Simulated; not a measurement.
Lattice thermal conductivity (direction average) of Si in the diamond structure from the phonon Boltzmann equation with three-phonon and isotope scattering, r2SCAN functional, plane-wave PAW; third-order constants from a 54-atom supercell out to 5.0 Å, harmonic mesh 6×6×6, k mesh 6×6×6, scattering mesh 17×17×17.

```tsv
T (K)	κ (W/m/K)
200	253
250	188
300	151
400	110
500	86.6
600	71.9
800	53.9
1000	?
```

**Question.** Fit a power law y = A x^b to κ (y) against T (x) over the rows shown, predict the withheld row, and say how far to trust it.

**Answer.** With u = ln x and v = ln y, the means are 5.973 and 4.744, Σ(u−ū)(v−v̄) = -1.635 and Σ(u−ū)² = 1.476, so the slope is -1.11 and the intercept 11.36. The largest residual of the fit is 10. At x = 1000 it predicts 40.8; the computed value is 43.2, so the extrapolation misses by -2.4 (-5.5 %). The form of the fit is imposed, not derived, and one withheld row is a single test of it.

Computed at 300 K against measurement: lattice thermal conductivity 151 computed, 146 measured W/(m K) (+3 %; Plata, Jose J., Usanmaz, Demet, Nath, Pinku et al., arXiv (Cornell University) (2016), arXiv:1611.05481).  

Four-phonon, boundary and defect scattering are left out; adding them would lower the computed value.

The crystal is held in this phase throughout; melting and phase transitions are not modelled.
